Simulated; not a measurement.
# NH4+ (singlet): wave-function methods side by side at scale of all distances = 1.283, 6-31G

Aim: climb from Hartree-Fock through coupled cluster and multireference methods for NH4+ (singlet) at one geometry and basis, and see what each rung misses.

The runs use an electronic-structure code, Gaussian basis; 6-31G, core rule «outside noble gas», up to 1 orbitals frozen.

The runs, in order: UHF; CCSD(T) on RHF; BCCD(T) on RHF; CISD; CCSDT(Q) on RHF; CISDTQ; CCSDTQ on RHF; CASSCF and MRCISD+Q, 2 electrons in 2 orbitals; CASSCF and NEVPT2, 2 electrons in 2 orbitals; CASSCF and MRCISD+Q, 8 electrons in 8 orbitals; CASSCF and NEVPT4(SD), 8 electrons in 8 orbitals; CASSCF and NEVPT2, 8 electrons in 8 orbitals; Full CI.

18 further runs of the same task are left out: 17 that didn't finish, 1 set aside as unsound or not needed.

### Step 1. What is computed

The geometry derives from a PBE0/def2-TZVP stationary point (not a proven minimum). All distances are scaled together.

5 atoms, charge 1, spin multiplicity 1.

Atoms are counted from 1 here; the program's logs count them from 0.

Bond lengths: N1–H2 1.313 Å, N1–H3 1.313 Å, N1–H4 1.313 Å, N1–H5 1.313 Å. Angles: H2–N1–H3 109.5°, H2–N1–H4 109.5°, H2–N1–H5 109.5°, H3–N1–H4 109.5°, H3–N1–H5 109.5°, H4–N1–H5 109.5°.

In the tables R marks a restricted determinant and U an unrestricted one; 'valence' is the active space of 8 electrons in 8 orbitals; 'pair' is the active space of 2 electrons in 2 orbitals; energies count from the table's Hartree-Fock row.

### Step 2. UHF

Contents of in.yaml:

```yaml
crystal:
  periodic: [false, false, false]
  atoms:
    - {symbol: N, position_ang: [0.000000, 0.000000, 0.000000]}
    - {symbol: H, position_ang: [0.757410, 0.759924, 0.757244]}
    - {symbol: H, position_ang: [-0.760718, -0.754720, 0.759131]}
    - {symbol: H, position_ang: [-0.755665, 0.756454, -0.762444]}
    - {symbol: H, position_ang: [0.758973, -0.761658, -0.753931]}
basis:
  gaussian: {orbitals: 6-31G}
total_charge: 1
magnetization: {spin_polarized: true, initial_magnetization: 0}
hamiltonian: {xc: hf}
output: {orbitals: {seedname: orbitals}}
```

Run with:

```console
dft run in.yaml --threads 1 --pin off --events-out ev --progress --plain --max-ram 2393MiB
```

Log:

```text
Functional definition: HF
  name "HF"
  cite "Fock, Z. Phys. 61, 126 (1930) doi:10.1007/BF01340294"
  parent pbe
  exchange = exact_x
  correlation = 0
260 factors; integrals over basis functions are off by at most 2.3e-4 eV
mean field evaluation 1: about -1528.5930 eV, gradient 3.2e1 eV
mean field evaluation 2: about -1528.5913 eV, gradient 3.2e1 eV
mean field evaluation 4: about -1533.0020 eV, gradient 6.1e-1 eV
mean field evaluation 8: about -1533.0042 eV, gradient 6.4e-5 eV
mean field -1533.00416677 eV, -56.3368640213 hartree, gradient 6.4e-5 eV, S^2 0.000000; 0 other end points of the search recorded, 0 dependent functions left out
reference -1533.00416677 eV, -56.3368640213 hartree; 5, 5 occupied and 12, 12 virtual orbitals, 260 factors
Total energy: -1533.00416677 eV, -56.3368640213 hartree
```

Wall time 0.91 s (1 thread of AMD EPYC 7R43, shared host).

From the report: ⟨S²⟩ of the determinant 0.000 (pure singlet: 0.00).

The unrestricted search falls back on the restricted solution.

### Step 3. CCSD(T) on RHF

Changes to in.yaml since step 2:

```diff
@@ -11,4 +11,3 @@
 total_charge: 1
-magnetization: {spin_polarized: true, initial_magnetization: 0}
-hamiltonian: {xc: hf}
-output: {orbitals: {seedname: orbitals}}
+magnetization: {spin_polarized: false}
+correlation: {method: ccsd_t, electrons: outside_noble_gas}
```

Launched as before.

Log:

```text
Functional definition: HF
  name "HF"
  cite "Fock, Z. Phys. 61, 126 (1930) doi:10.1007/BF01340294"
  parent pbe
  exchange = exact_x
  correlation = 0
260 factors; integrals over basis functions are off by at most 2.3e-4 eV
mean field evaluation 1: about -1528.5930 eV, gradient 4.6e1 eV
mean field evaluation 2: about -1528.5913 eV, gradient 4.6e1 eV
mean field evaluation 4: about -1533.0020 eV, gradient 8.6e-1 eV
mean field evaluation 8: about -1533.0042 eV, gradient 5.7e-5 eV
mean field evaluation 16: about -1533.0042 eV, gradient 2.5e-6 eV
mean field -1533.00416677 eV, -56.3368640213 hartree, gradient 2.5e-6 eV, S^2 0.000000; 0 other end points of the search recorded, 0 dependent functions left out
1 core orbitals not correlated: weight in the atoms' cores, before any rotation towards them, 1.000 or more for the frozen orbitals, at most 0.000 for the correlated occupied ones
reference -1533.00416677 eV, -56.3368640213 hartree; 4, 4 occupied and 12, 12 virtual orbitals, 260 factors
second order -4.16135277 eV of doubles, -0.00000000 eV of singles
cycle   1  -4.30332614 eV  change   -1.4e-1 eV  update   6.5e-2
cycle   2  -4.58911955 eV  change   -2.9e-1 eV  update   2.9e-2
cycle   3  -4.64764072 eV  change   -5.9e-2 eV  update   8.6e-3
cycle   4  -4.65810286 eV  change   -1.0e-2 eV  update   2.4e-3
cycle   5  -4.65924527 eV  change   -1.1e-3 eV  update   6.8e-4
cycle   6  -4.65938490 eV  change   -1.4e-4 eV  update   1.1e-4
cycle   7  -4.65944740 eV  change   -6.3e-5 eV  update   2.0e-5
cycle   8  -4.65943760 eV  change    9.8e-6 eV  update   4.0e-6
perturbative correction -0.09127283 eV, -0.0033542147 hartree
Total energy: -1537.75487721 eV, -56.5114494097 hartree
```

Run time: 0.18 s. Hardware: 1 thread of AMD EPYC 7R43, shared host.

From the report: correlation -4.7507 eV; T1 0.015; largest double amplitude 0.08.

### Step 4. BCCD(T) on RHF

Changes to in.yaml since step 3:

```diff
@@ -12,2 +12,2 @@
 magnetization: {spin_polarized: false}
-correlation: {method: ccsd_t, electrons: outside_noble_gas}
+correlation: {method: bccd_t, electrons: outside_noble_gas}
```

The command is unchanged.

Log:

```text
Functional definition: HF
  name "HF"
  cite "Fock, Z. Phys. 61, 126 (1930) doi:10.1007/BF01340294"
  parent pbe
  exchange = exact_x
  correlation = 0
260 factors; integrals over basis functions are off by at most 2.3e-4 eV
mean field evaluation 1: about -1528.5930 eV, gradient 4.6e1 eV
mean field evaluation 2: about -1528.5913 eV, gradient 4.6e1 eV
mean field evaluation 4: about -1533.0020 eV, gradient 8.6e-1 eV
mean field evaluation 8: about -1533.0042 eV, gradient 5.7e-5 eV
mean field evaluation 16: about -1533.0042 eV, gradient 2.5e-6 eV
mean field -1533.00416677 eV, -56.3368640213 hartree, gradient 2.5e-6 eV, S^2 0.000000; 0 other end points of the search recorded, 0 dependent functions left out
1 core orbitals not correlated: weight in the atoms' cores, before any rotation towards them, 1.000 or more for the frozen orbitals, at most 0.000 for the correlated occupied ones
reference -1533.00416677 eV, -56.3368640213 hartree; 4, 4 occupied and 12, 12 virtual orbitals, 260 factors
second order -4.16135277 eV of doubles, -0.00000000 eV of singles
cycle   1  -4.31775830 eV  change   -1.6e-1 eV  update   6.5e-2
cycle   2  -4.58835284 eV  change   -2.7e-1 eV  update   2.9e-2
cycle   3  -4.63825635 eV  change   -5.0e-2 eV  update   9.0e-3
cycle   4  -4.64845144 eV  change   -1.0e-2 eV  update   3.2e-3
cycle   5  -4.65274069 eV  change   -4.3e-3 eV  update   1.3e-3
cycle   6  -4.65282215 eV  change   -8.1e-5 eV  update   2.3e-4
cycle   7  -4.65286458 eV  change   -4.2e-5 eV  update   3.2e-5
cycle   8  -4.65286465 eV  change   -6.9e-8 eV  update   6.9e-6
perturbative correction -0.09685280 eV, -0.0035592749 hartree
Total energy: -1537.75388422 eV, -56.5114129181 hartree
```

Run time: 0.21 s. Hardware: 1 thread of AMD EPYC 7R43, shared host.

From the report: correlation -4.7497 eV; largest double amplitude 0.08.

### Step 5. CISD

Changes to in.yaml since step 4:

```diff
@@ -11,3 +11,2 @@
 total_charge: 1
-magnetization: {spin_polarized: false}
-correlation: {method: bccd_t, electrons: outside_noble_gas}
+correlation: {active_space: {ras: {orbitals: [4, 0, 12], electrons: 8, max_holes: 2, max_particles: 2}, fixed_orbitals: true}}
```

Same command.

Log:

```text
Functional definition: HF
  name "HF"
  cite "Fock, Z. Phys. 61, 126 (1930) doi:10.1007/BF01340294"
  parent pbe
  exchange = exact_x
  correlation = 0
260 factors; integrals over basis functions are off by at most 2.3e-4 eV
mean field evaluation 1: about -1528.5930 eV, gradient 4.6e1 eV
mean field evaluation 2: about -1528.5913 eV, gradient 4.6e1 eV
mean field evaluation 4: about -1533.0020 eV, gradient 8.6e-1 eV
mean field evaluation 8: about -1533.0042 eV, gradient 5.7e-5 eV
mean field -1533.00416677 eV, -56.3368640213 hartree, gradient 2.5e-6 eV, S^2 0.000000; 0 other end points of the search recorded, 0 dependent functions left out
reference -1533.00416677 eV, -56.3368640213 hartree; 5, 5 occupied and 12, 12 virtual orbitals, 260 factors
state -1537.34957636 eV, -56.4965548781 hartree
Total energy: -1537.34957636 eV, -56.4965548781 hartree
```

Wall time 0.18 s (1 thread of AMD EPYC 7R43, shared host).

From the report: 889 determinants.

### Step 6. CCSDT(Q) on RHF

Changes to in.yaml since step 5:

```diff
@@ -11,2 +11,3 @@
 total_charge: 1
-correlation: {active_space: {ras: {orbitals: [4, 0, 12], electrons: 8, max_holes: 2, max_particles: 2}, fixed_orbitals: true}}
+magnetization: {spin_polarized: false}
+correlation: {method: ccsdt_q, electrons: outside_noble_gas}
```

The command is unchanged.

Log:

```text
Functional definition: HF
  name "HF"
  cite "Fock, Z. Phys. 61, 126 (1930) doi:10.1007/BF01340294"
  parent pbe
  exchange = exact_x
  correlation = 0
404 factors; integrals over basis functions are off by at most 6.0e-8 eV
mean field evaluation 1: about -1528.5930 eV, gradient 4.6e1 eV
mean field evaluation 2: about -1528.5913 eV, gradient 4.6e1 eV
mean field evaluation 4: about -1533.0021 eV, gradient 8.6e-1 eV
mean field evaluation 8: about -1533.0043 eV, gradient 5.7e-5 eV
mean field evaluation 16: about -1533.0043 eV, gradient 2.6e-6 eV
mean field -1533.00427244 eV, -56.3368679045 hartree, gradient 2.6e-6 eV, S^2 0.000000; 0 other end points of the search recorded, 0 dependent functions left out
1 core orbitals not correlated: weight in the atoms' cores, before any rotation towards them, 1.000 or more for the frozen orbitals, at most 0.000 for the correlated occupied ones
reference -1533.00427244 eV, -56.3368679045 hartree; 4, 4 occupied and 12, 12 virtual orbitals, 404 factors
second order -4.16140791 eV of doubles, -0.00000000 eV of singles
cycle   1  -4.30334657 eV  change   -1.4e-1 eV  update   7.0e-2
cycle   2  -4.64227931 eV  change   -3.4e-1 eV  update   3.3e-2
cycle   3  -4.74555165 eV  change   -1.0e-1 eV  update   1.3e-2
cycle   4  -4.75008099 eV  change   -4.5e-3 eV  update   3.1e-3
cycle   5  -4.75254595 eV  change   -2.5e-3 eV  update   1.2e-3
cycle   6  -4.75432919 eV  change   -1.8e-3 eV  update   3.2e-4
cycle   7  -4.75421382 eV  change    1.2e-4 eV  update   7.7e-5
cycle   8  -4.75423525 eV  change   -2.1e-5 eV  update   1.9e-5
cycle   9  -4.75423227 eV  change    3.0e-6 eV  update   5.8e-6
cycle  10  -4.75423106 eV  change    1.2e-6 eV  update   1.8e-6
cycle  11  -4.75423219 eV  change   -1.1e-6 eV  update   4.3e-7
cycle  12  -4.75423215 eV  change    4.5e-8 eV  update   1.2e-7
perturbative correction -0.01894761 eV, -0.0006963118 hartree
Total energy: -1537.77745219 eV, -56.5122790251 hartree
```

Wall time 0.45 s (1 thread of AMD EPYC 7R43, shared host).

From the report: correlation -4.7732 eV; T1 0.015; largest double amplitude 0.08.

### Step 7. CISDTQ

Changes to in.yaml since step 6:

```diff
@@ -11,3 +11,2 @@
 total_charge: 1
-magnetization: {spin_polarized: false}
-correlation: {method: ccsdt_q, electrons: outside_noble_gas}
+correlation: {active_space: {ras: {orbitals: [4, 0, 12], electrons: 8, max_holes: 4, max_particles: 4}, fixed_orbitals: true}}
```

Same command.

Log:

```text
Functional definition: HF
  name "HF"
  cite "Fock, Z. Phys. 61, 126 (1930) doi:10.1007/BF01340294"
  parent pbe
  exchange = exact_x
  correlation = 0
260 factors; integrals over basis functions are off by at most 2.3e-4 eV
mean field evaluation 1: about -1528.5930 eV, gradient 4.6e1 eV
mean field evaluation 2: about -1528.5913 eV, gradient 4.6e1 eV
mean field evaluation 4: about -1533.0020 eV, gradient 8.6e-1 eV
mean field evaluation 8: about -1533.0042 eV, gradient 5.7e-5 eV
mean field -1533.00416677 eV, -56.3368640213 hartree, gradient 2.5e-6 eV, S^2 0.000000; 0 other end points of the search recorded, 0 dependent functions left out
reference -1533.00416677 eV, -56.3368640213 hartree; 5, 5 occupied and 12, 12 virtual orbitals, 260 factors
state -1537.75453848 eV, -56.5114369616 hartree
Total energy: -1537.75453848 eV, -56.5114369616 hartree
```

Wall time 0.78 s (1 thread of AMD EPYC 7R43, shared host).

From the report: 71,423 determinants.

### Step 8. CCSDTQ on RHF

Changes to in.yaml since step 7:

```diff
@@ -11,2 +11,3 @@
 total_charge: 1
-correlation: {active_space: {ras: {orbitals: [4, 0, 12], electrons: 8, max_holes: 4, max_particles: 4}, fixed_orbitals: true}}
+magnetization: {spin_polarized: false}
+correlation: {method: ccsdtq, electrons: outside_noble_gas}
```

Same command.

Log:

```text
Functional definition: HF
  name "HF"
  cite "Fock, Z. Phys. 61, 126 (1930) doi:10.1007/BF01340294"
  parent pbe
  exchange = exact_x
  correlation = 0
404 factors; integrals over basis functions are off by at most 6.0e-8 eV
mean field evaluation 1: about -1528.5930 eV, gradient 4.6e1 eV
mean field evaluation 2: about -1528.5913 eV, gradient 4.6e1 eV
mean field evaluation 4: about -1533.0021 eV, gradient 8.6e-1 eV
mean field evaluation 8: about -1533.0043 eV, gradient 5.7e-5 eV
mean field evaluation 16: about -1533.0043 eV, gradient 2.6e-6 eV
mean field -1533.00427244 eV, -56.3368679045 hartree, gradient 2.6e-6 eV, S^2 0.000000; 0 other end points of the search recorded, 0 dependent functions left out
1 core orbitals not correlated: weight in the atoms' cores, before any rotation towards them, 1.000 or more for the frozen orbitals, at most 0.000 for the correlated occupied ones
reference -1533.00427244 eV, -56.3368679045 hartree; 4, 4 occupied and 12, 12 virtual orbitals, 404 factors
second order -4.16140791 eV of doubles, -0.00000000 eV of singles
cycle   1  -4.30334656 eV  change   -1.4e-1 eV  update   7.0e-2
cycle   2  -4.66743599 eV  change   -3.6e-1 eV  update   3.4e-2
cycle   3  -4.75991140 eV  change   -9.2e-2 eV  update   1.4e-2
cycle   4  -4.76628980 eV  change   -6.4e-3 eV  update   3.2e-3
cycle   5  -4.76991927 eV  change   -3.6e-3 eV  update   1.1e-3
cycle   6  -4.77015126 eV  change   -2.3e-4 eV  update   2.7e-4
cycle   7  -4.77043762 eV  change   -2.9e-4 eV  update   7.4e-5
cycle   8  -4.77042361 eV  change    1.4e-5 eV  update   2.8e-5
cycle   9  -4.77040111 eV  change    2.3e-5 eV  update   7.5e-6
cycle  10  -4.77040395 eV  change   -2.8e-6 eV  update   2.2e-6
cycle  11  -4.77040413 eV  change   -1.8e-7 eV  update   5.5e-7
Total energy: -1537.77467657 eV, -56.5121770228 hartree
```

Run time: 2.4 s. Hardware: 1 thread of AMD EPYC 7R43, shared host.

From the report: correlation -4.7704 eV; T1 0.015; largest double amplitude 0.08.

(Continued in part 2 of 2.)
